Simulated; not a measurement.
In DFT-PBEsol with PAW potentials, ZnCu2SnS4 in the tetragonal phase (I-4; Pearson symbol tI16) relaxes to a = 5.373 Å, c = 10.754 Å. Cu on 2a has 4 nearest neighbours from 2.27 Å (tetrahedral); Cu on 2c has 4 nearest neighbours from 2.27 Å (tetrahedral); Zn has 4 nearest neighbours from 2.33 Å (tetrahedral); Sn has 4 nearest neighbours from 2.45 Å (tetrahedral). Its formation energy from the elements is -0.48 eV/atom, with no fitted shifts.

The Kohn–Sham gap is 0.11 eV (direct). The valence maximum lies at Γ and the conduction minimum at Γ. HSE06 on the same cell gives 1.26 eV. Gap from PBEsol with spin–orbit coupling: 0.10 eV. The electron mass is 0.028, 0.037, 0.037 mₑ (principal values). The hole mass is 0.029, 0.73, 0.73 mₑ (principal values).

An equation-of-state fit gives a bulk modulus of 79.9 GPa. The relaxed-ion elastic constants in GPa are C11 = 105, C12 = 67.3, C13 = 67.5, C33 = 106, C44 = 44.4, C66 = 43.4, C16 = 0.3. The elastic constants imply a Debye temperature near 321 K. Without the LO–TO term the highest mode at Γ lies at 42.0 meV.

Measured, for comparison: c (Å) 10.871 [temperature not stated; as given in S. Poyyapakkam Ramkumar, Y. Gillet, A. Miglio et al., Physical review. B. (2016), arXiv:1610.05678] against 10.754. The calculation is for a static lattice.

Symmetry was held in the PBEsol relaxation. The run is not spin-polarised. The references are the lowest solids computed at this level, not always the standard phases. Spin–orbit coupling is left out wherever it is not named.

Potentials: the later of the program's two PAW sets.
